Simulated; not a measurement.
ZnTe (zinc blende, space group No. 216), r²SCAN in a plane-wave PAW code, all energies at zero smearing, with the estimated change up to a 700 eV cutoff added, with one set of potentials and settings (totals compare only within such a set). Cell of 2 atoms (1 Zn, 1 Te): -10321.717 eV.

```json
[
 {"element": "Zn", "reference phase": "P6_3/mmc, 2 atoms in the cell", "E (eV/atom)": "-3325.6811"},
 {"element": "Te", "reference phase": "P3_121, 3 atoms in the cell", "E (eV/atom)": "-6994.9041"}
]
```

Formation energy per atom, worked out: (-10321.717 − 1×(-3325.6811) − 1×(-6994.9041))/2 = -0.566 eV/atom (-55 kJ per mol of atoms), at 0 K, without zero-point energy or fitted corrections.

Measured, for comparison: ΔH_f (eV/atom) -0.61 [room temperature; 298 K; as given in Yubo Zhang, Daniil A. Kitchaev, Julia Yang et al., npj Computational Materials (2018), doi:10.1038/s41524-018-0065-z] against -0.57. The calculation is for a static lattice.

Space group F-43m (zinc blende). The cell was relaxed with r²SCAN under the symmetry of its start. The references are the lowest solids computed at this level, not always the standard phases. Scalar-relativistic: spin–orbit coupling is off unless named, which matters more the heavier the elements.

Potentials: the earlier of the program's two PAW sets. The files were generated under PBE; for other functionals the program regenerates the frozen cores, and for LDA and PBEsol the local potential too.
